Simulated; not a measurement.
In plane-wave PAW r²SCAN, TaSi₂ in the hexagonal phase (P6_422; Ta on 3c, Si on 6i) relaxes to a = 4.781 Å, c = 6.555 Å. Against the elements it lies at -0.46 eV/atom, with no fitted shifts.

Electronic character: metallic (no gap).

Measured, for comparison: ΔH_f (eV/atom) -0.48 [room temperature; 298 K; as given in Amanda Wang, Ryan Kingsbury, Matthew McDermott et al., Scientific Reports (2021), doi:10.1038/s41598-021-94550-5] against -0.46. The calculation is for a static lattice.

The first step of the workflow began from a Materials Project structure, measured or hypothetical; the Crystallography Open Database files this formula in space group No. 181, but the cells were not matched. Its standing as an ambient phase is unchecked. The cell was relaxed with r²SCAN under the symmetry of its start; whether a distortion lowers the energy is not shown. The run is not spin-polarised. The references are the lowest solids computed at this level, not always the standard phases. Spin–orbit coupling is left out wherever it is not named.

Potentials: the earlier of the program's two PAW sets. The files were generated under PBE; for other functionals the program regenerates the frozen cores, and for LDA and PBEsol the local potential too.
